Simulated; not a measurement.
C₂H₆FS (charge -1), singlet: at a first-order saddle point.

The input file, in.yaml:

```yaml
crystal:
  periodic: [false, false, false]
  atoms:
    - {symbol: F, position_ang: [-1.042212, -2.105149, -0.091886]}
    - {symbol: C, position_ang: [-0.289449, -0.403362, 0.445533]}
    - {symbol: C, position_ang: [-0.068636, 0.093364, -0.948087]}
    - {symbol: S, position_ang: [0.514510, 1.490496, 1.605717]}
    - {symbol: H, position_ang: [0.447020, -0.995921, 0.951755]}
    - {symbol: H, position_ang: [-1.231497, -0.245120, 0.936983]}
    - {symbol: H, position_ang: [0.995600, 0.220806, -1.158763]}
    - {symbol: H, position_ang: [-0.554280, 1.058256, -1.100611]}
    - {symbol: H, position_ang: [-0.482194, -0.646993, -1.636086]}
    - {symbol: H, position_ang: [1.711137, 1.533722, 0.995346]}
basis:
  gaussian: {orbitals: def2-SVP}
total_charge: -1
hamiltonian: {xc: pbe, dispersion: d4}
```

Run by:

```bash
dft run in.yaml --threads 4 --pin off --events-out ev --progress --plain --max-ram 9574MiB
```

The run's output:

```
Functional definition: PBE
  name "PBE"
  cite "Perdew, Burke & Ernzerhof, Phys. Rev. Lett. 77, 3865 (1996) doi:10.1103/PhysRevLett.77.3865"
  parent pbe
  parameter kappa = 0.804
  parameter beta = 0.06672455060314922
  exchange = pbe_x(kappa = kappa, mu = beta*pi^2/3)
  correlation = pbe_c(beta = beta)
1017 factors; their error is unknown
mean field evaluation 1: about -15702.9573 eV, gradient 3.3e1 eV
mean field evaluation 2: about -15699.3224 eV, gradient 5.0e1 eV
mean field evaluation 4: about -15705.8179 eV, gradient 5.1e0 eV
mean field evaluation 8: about -15705.8756 eV, gradient 1.4e-1 eV
mean field evaluation 16: about -15705.8238 eV, gradient 2.3e-4 eV
mean field -15705.82376332 eV, -577.1783775125 hartree, gradient 2.2e-5 eV, S^2 0.000000; 0 other end points of the search recorded, 0 dependent functions left out
reference -15705.82378987 eV, -577.1783784880 hartree; 22, 22 occupied and 68, 68 virtual orbitals, 1017 factors
Total energy: -15706.00914693 eV, -577.1851902344 hartree
```

Hardware: 4 CPU threads of an Arm Neoverse V1, shared host. Wall time about 0.65 s.
